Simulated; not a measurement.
With plane-wave PAW PBE, GeO2 in the rutile structure (P4_2/mnm) relaxes to a = 4.488 Å, c = 2.905 Å. Ge has 6 nearest neighbours from 1.90 Å (octahedral); O has 3 nearest neighbours from 1.90 Å (trigonal planar). Its formation energy from the elements is -1.56 eV/atom, with no fitted shifts.

It is gapped at this level: 1.22 eV (direct). The valence maximum lies at Γ and the conduction minimum at Γ.

Measured, for comparison: gap (eV) 4.68 [direct (forbidden), UV absorption; temperature not stated; as given in Kelsey A. Mengle, Sieun Chae, Emmanouil Kioupakis, Journal of Applied Physics (2019), arXiv:1905.10301] against 1.22 (no spin–orbit coupling); a (Å) 4.397 [temperature not stated; as given in Shoichiro Saito, Tomoya Ono, Japanese Journal of Applied Physics (2011), arXiv:1008.4998] against 4.488; c (Å) 2.862 [room temperature; as given in Zenji Hiroi, Progress in Solid State Chemistry (2015), arXiv:1503.02262] against 2.905. The calculation is for a static lattice.

The cell was relaxed with PBE under the symmetry of its start. The references are the lowest solids computed at this level, not always the standard phases (solids in place of the gases). Scalar-relativistic: spin–orbit coupling is off unless named, which matters more the heavier the elements.

Potentials: the earlier of the program's two PAW sets.
